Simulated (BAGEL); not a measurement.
# SF4 (sulfur tetrafluoride): HF/6-31G(d) (density fitting with qzvpp-jkfit, spherical functions)

What is the vertical ionisation energy of SF4 (sulfur tetrafluoride) at HF/6-31G* (density fitting with qzvpp-jkfit, spherical functions)? 

The results are computed with BAGEL 1.2.2.

8 further runs of the same task are left out: 8 set aside as unsound or not needed.

**Experimental background.**

NIST CCCBDB quotes, for the gas: dipole moment 0.63 D.

The results are compared with them further down.

## Step 1: The molecule

The species is SF4 (5 atoms), meant as a singlet with charge 0. SMILES: `FS(F)(F)F`. The shape is that of a PBE0-D4/def2-TZVP optimisation.

Bond lengths: F1–S2 1.553 Å, S2–F3 1.649 Å, S2–F4 1.649 Å, S2–F5 1.553 Å. Angles: F1–S2–F3 87.6°, F1–S2–F4 87.6°, F1–S2–F5 101.3°, F3–S2–F4 172.5°, F3–S2–F5 87.6°, F4–S2–F5 87.6°.

## Step 2: The energy at HF/6-31G(d) (density fitting with qzvpp-jkfit, spherical functions)

hf.json reads:

```json
{ "bagel" : [

{
  "title" : "molecule",
  "basis" : "6-31gs.json",
  "df_basis" : "qzvpp-jkfit",
  "angstrom" : true,
  "geometry" : [
    { "atom" : "F", "xyz" : [   -0.561200,   -0.228000,    1.172800 ] },
    { "atom" : "S", "xyz" : [    0.064000,   -0.357400,   -0.243000 ] },
    { "atom" : "F", "xyz" : [    1.536700,   -0.462000,    0.491400 ] },
    { "atom" : "F", "xyz" : [   -1.440100,   -0.077300,   -0.858200 ] },
    { "atom" : "F", "xyz" : [    0.400600,    1.124600,   -0.563100 ] }
  ]
},
{
  "title" : "hf"
},
{
  "title" : "print",
  "file" : "orbitals.molden",
  "orbitals" : true
}

]}
```

The basis set 6-31G* is read from a file made from the Basis Set Exchange's data (not shown).

Run with:

```
$ BAGEL_NUM_THREADS=1 BAGEL hf.json > hf.out
```

What it wrote:

```text
* using 1 threads per process

  ===============================================================
  ===============================================================

  *** Geometry ***

  { "atom" : "F", "xyz" : [     -1.060514,     -0.430858,      2.216271 ] },
  { "atom" : "S", "xyz" : [      0.120942,     -0.675388,     -0.459203 ] },
  { "atom" : "F", "xyz" : [      2.903942,     -0.873053,      0.928611 ] },
  { "atom" : "F", "xyz" : [     -2.721395,     -0.146076,     -1.621763 ] },
  { "atom" : "F", "xyz" : [      0.757024,      2.125186,     -1.064105 ] },

  Number of auxiliary basis functions:      436

  Since a DF basis is specified, we compute 2- and 3-index integrals:
    o Being stored without compression. Storage requirement is 0.019 GB

  Number of basis functions:       74
  Number of electrons      :       52

    * METHOD: MOLECULE                             0.17

  *** RHF ***

  === Nuclear Repulsion ===
   298.7190389404

      * DIIS with orbital gradients will be used.

  === RHF iteration (6-31gs.json) ===
      0       -794.74586346          0.03036032           0.06
      1       -794.96390239          0.02138246           0.07
      2       -795.13333349          0.00121376           0.06
      3       -795.13527102          0.00038379           0.07
      4       -795.13545271          0.00017087           0.06
      5       -795.13548785          0.00004011           0.06
      6       -795.13549024          0.00000675           0.06
      7       -795.13549029          0.00000201           0.06
      8       -795.13549029          0.00000089           0.06
      9       -795.13549029          0.00000026           0.06
     10       -795.13549029          0.00000008           0.06
     11       -795.13549029          0.00000004           0.05
     12       -795.13549029          0.00000001           0.05
     13       -795.13549029          0.00000000           0.06
    * SCF iteration converged.

    * Permanent dipole moment:
           (   -0.054703,     0.304883,     0.207181) a.u.

    * METHOD: HF                                   0.96

    * METHOD: PRINT                                0.01

  ===============================================================
```

It took 1.4 s on 1 thread of Intel Xeon Platinum 8488C (Sapphire Rapids), shared host; peak memory 0.095 GiB.

## Step 3: The doublet cation, same level

calc.json reads:

```json
{ "bagel": [

{
  "title": "molecule",
  "basis": "6-31gs.json",
  "df_basis": "qzvpp-jkfit",
  "angstrom": true,
  "geometry": [
    { "atom": "F", "xyz": [      -0.561200,      -0.228000,       1.172800 ] },
    { "atom": "S", "xyz": [       0.064000,      -0.357400,      -0.243000 ] },
    { "atom": "F", "xyz": [       1.536700,      -0.462000,       0.491400 ] },
    { "atom": "F", "xyz": [      -1.440100,      -0.077300,      -0.858200 ] },
    { "atom": "F", "xyz": [       0.400600,       1.124600,      -0.563100 ] }
  ]
},

{
  "title": "uhf",
  "charge": 1,
  "nopen": 1
},

{
  "title": "print",
  "file": "orbitals.molden",
  "orbitals": true
}

]}
```

The basis set 6-31G* is read from a file made from the Basis Set Exchange's data (not shown).

Run with:

```
$ BAGEL_NUM_THREADS=1 BAGEL calc.json > calc.out
```

What it wrote:

```text
* using 1 threads per process

  ===============================================================
  ===============================================================

  *** Geometry ***

  { "atom" : "F", "xyz" : [     -1.060514,     -0.430858,      2.216271 ] },
  { "atom" : "S", "xyz" : [      0.120942,     -0.675388,     -0.459203 ] },
  { "atom" : "F", "xyz" : [      2.903942,     -0.873053,      0.928611 ] },
  { "atom" : "F", "xyz" : [     -2.721395,     -0.146076,     -1.621763 ] },
  { "atom" : "F", "xyz" : [      0.757024,      2.125186,     -1.064105 ] },

  Number of auxiliary basis functions:      436

  Since a DF basis is specified, we compute 2- and 3-index integrals:
    o Being stored without compression. Storage requirement is 0.019 GB

  Number of basis functions:       74
  Number of electrons      :       52

    * METHOD: MOLECULE                             0.18

  *** Open-shell HF ***

  === Nuclear Repulsion ===
   298.7190389404

      * DIIS with orbital gradients will be used.

  === UHF iteration (6-31gs.json) ===
      0       -794.17068481          0.06861353           0.13
      1       -794.39742832          0.05529347           0.12
      2       -794.54441466          0.03830258           0.13
      3       -794.68656924          0.00208622           0.12
      4       -794.69000796          0.00112138           0.11
      5       -794.69168120          0.00080077           0.11
      6       -794.69257004          0.00055028           0.11
      7       -794.69335330          0.00031625           0.11
      8       -794.69361869          0.00007822           0.12
      9       -794.69362560          0.00002884           0.11
     10       -794.69362627          0.00000737           0.11
     11       -794.69362642          0.00000407           0.11
     12       -794.69362646          0.00000309           0.11
     13       -794.69362649          0.00000232           0.11
     14       -794.69362652          0.00000140           0.11
     15       -794.69362652          0.00000036           0.11
     16       -794.69362652          0.00000014           0.12
     17       -794.69362652          0.00000008           0.11
     18       -794.69362652          0.00000006           0.11
     19       -794.69362652          0.00000003           0.11
     20       -794.69362652          0.00000002           0.11
     21       -794.69362652          0.00000002           0.11
     22       -794.69362652          0.00000001           0.11
     23       -794.69362652          0.00000001           0.13
    * SCF iteration converged.

    * S^2 (UHF) is 0.8296

    * Permanent dipole moment:
           (   -0.150583,     0.841417,     0.572115) a.u.

    * METHOD: UHF                                  2.90

    * METHOD: PRINT                                0.01

  ===============================================================
```

It took 3.6 s on 1 thread of Intel Xeon Platinum 8488C (Sapphire Rapids), shared host; peak memory 0.096 GiB.

## Step 4: Outcome

At HF/6-31G* (density fitting with qzvpp-jkfit, spherical functions):

| quantity | value |
| --- | --- |
| singlet SF4: total energy | -795.13549 Eh |
| singlet SF4: dipole moment | 0.95 D |
| singlet SF4: HOMO energy | -13.63 eV |
| singlet SF4: LUMO energy | 2.54 eV |
| singlet SF4: HOMO–LUMO gap | 16.17 eV |
| doublet cation: total energy | -794.69363 Eh |
| doublet cation: ⟨S²⟩ | 0.830 |
| vertical ionisation energy (to the doublet cation) | 12.024 eV |

**Reading.** Removing an electron at fixed nuclei costs 12.02 eV (277 kcal/mol). −ε(HOMO) before ionisation, 13.63 eV, is 1.61 eV above this ionisation energy. At HF/6-31G*: Experiment gives 0.63 D for the dipole moment (NIST CCCBDB), so the computed value is 0.32 D (50 %) too high.
